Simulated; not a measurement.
## Energy ranking of ZrGa₃ structures

Computed with DFT PBE, scalar-relativistic, plane waves, PAW. All cells share a 420 eV cutoff and Γ-centred k meshes spaced at most 0.3 Å⁻¹ (0.19 for metals, 2π included).

All energies are static (0 K, no zero-point motion). Only the structures computed here compete, so a lower one can exist. For metals, differences of a few meV/atom aren't resolved. No run is spin-polarised.

| # | started from | space group | atoms | V (Å³/atom) | ΔE (meV/atom) | gap on mesh (eV) | rattle test |
| --- | --- | --- | --- | --- | --- | --- | --- |
| 1 | database cell | I4/mmm (No. 139) | 8 | 17.5 | 0 | 0.00 | - |
| 2 | database cell | I4/mmm (No. 139) | 4 | 17.6 | 10 | 0.00 | - |
| 3 | Cu3Au (L1_2) type | Pm-3m (No. 221) | 4 | 17.6 | 36 | 0.00 | returns |
| 4 | A15 type | Pm-3n (No. 223) | 8 | 18.4 | 287 | 0.00 | - |

The lowest structure: Space group I4/mmm (No. 139), tetragonal, a = 3.988 Å, c = 17.592 Å. Around Zr lie 8 Ga at 2.82–2.88 Å and 4 Ga at 3.06 Å; Ga on Wyckoff site c (2 atoms of the primitive cell) is coordinated by 8 Ga at 2.82–2.95 Å and 4 Zr at 2.88 Å; around Ga on Wyckoff site d (2 atoms of the primitive cell) lie 8 Ga at 2.82–2.99 Å and 4 Zr at 3.06 Å; around Ga on Wyckoff site e (2 atoms of the primitive cell) lie 4 Zr at 2.82 Å and 8 Ga at 2.95–2.99 Å. Its energy against the elements is -0.49 eV/atom. Formation energies are uncorrected and refer to the lowest elemental structures computed at the same level.

```cif
data_structure
_symmetry_space_group_name_H-M 'I4/mmm'
_symmetry_Int_Tables_number 139
_cell_length_a 3.9883
_cell_length_b 3.9883
_cell_length_c 17.5924
_cell_angle_alpha 90.000
_cell_angle_beta 90.000
_cell_angle_gamma 90.000
_cell_volume 279.83
loop_
_atom_site_label
_atom_site_type_symbol
_atom_site_symmetry_multiplicity
_atom_site_Wyckoff_symbol
_atom_site_fract_x
_atom_site_fract_y
_atom_site_fract_z
_atom_site_occupancy
Zr1 Zr 4 e 0.50000 0.50000 0.38169 1
Ga1 Ga 4 c 0.50000 0.00000 0.00000 1
Ga2 Ga 4 d 0.00000 0.50000 0.25000 1
Ga3 Ga 4 e 0.50000 0.50000 0.12366 1
```

The second: Space group I4/mmm (No. 139), tetragonal, a = 3.917 Å, c = 9.180 Å. Around Zr lie 4 Ga at 2.77 Å and 8 Ga at 3.02 Å; around Ga on Wyckoff site b (1 atom of the primitive cell) lie 4 Zr at 2.77 Å and 8 Ga at 3.02 Å; Ga on Wyckoff site d (2 atoms of the primitive cell) has 4 Ga at 2.77 Å, 4 Ga at 3.02 Å and 4 Zr at 3.02 Å.

Time and hardware: 11 of the runs behind this (inputs of 2 to 8 atoms) needed 11 s to 11 min of wall time each (median 62 s), on 1 to 2 threads of various Arm Neoverse and Intel Xeon processors (where recorded). Launch command of the longest: `dft run input.yaml --threads 1 --pin off --max-ram 2560MiB --backend cpu --events-out ev --progress --plain --runs-dir out`. Some hosts were shared, and the program was a development build.
